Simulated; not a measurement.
According to the unnamed program at the PBE level (PAW), La$_{2}$O$_{3}$ in the La2O3 or Ni2Al3 type structure (P-3m1) relaxes to a = 3.940 Å, c = 6.188 Å. O on 2d has 4 nearest neighbours from 2.37 Å (tetrahedral); O on 1a has 6 nearest neighbours from 2.74 Å (octahedral). Its formation energy from the elements is -3.38 eV/atom, with no fitted shifts.

It is gapped at this level: 3.83 eV (indirect). The valence maximum lies on the H–A line, 26 % of the way from H and the conduction minimum at M (3 equivalent valleys). HSE06 on the same cell gives 5.29 eV. Gap from PBE with spin–orbit coupling: 3.82 eV. Electrons at the band edge weigh 0.74, 2.4, 4.5 mₑ (principal values). The hole mass is 1.3, 1.4, 5.0 mₑ (principal values).

An equation-of-state fit gives a bulk modulus of 108 GPa. The relaxed-ion elastic constants in GPa are C11 = 196, C12 = 118, C13 = 77.5, C14 = 32.4, C33 = 129, C44 = 55.8. The elastic constants imply a Debye temperature near 311 K. Perturbation theory gives ε∞ = 4.81 (xx = yy), 4.69 (zz). Letting the ions move raises it to ε0 = 30.7 (xx = yy), 31.1 (zz). Born charges are La +4.08, O -2.75 to -2.66 e. The phonon dispersion is stable (no imaginary branch). Without the LO–TO term the highest mode at Γ lies at 52.8 meV. Bader charges are La +2.02, O -1.39 to -1.32 e.

Measured, for comparison: gap (eV) 5.50 [optical gap; temperature not stated; phase assumed; as given in arXiv:1208.0503] against 3.83 (3.82 with spin–orbit coupling); HSE06 5.29; a (Å) 3.934 [room temperature; 300 K; as given in Juan A. Santana, Jaron T. Krogel, Paul R. C. Kent et al., The Journal of Chemical Physics (2016), arXiv:1608.06321] against 3.940; c (Å) 6.130 [temperature not stated; as given in arXiv:1107.4261] against 6.188. The calculation is for a static lattice.

Symmetry was held in the PBE relaxation. The references are the lowest solids computed at this level, not always the standard phases (solids in place of the gases). Scalar-relativistic: spin–orbit coupling is off unless named, which matters more the heavier the elements.

Potentials: the later of the program's two PAW sets.
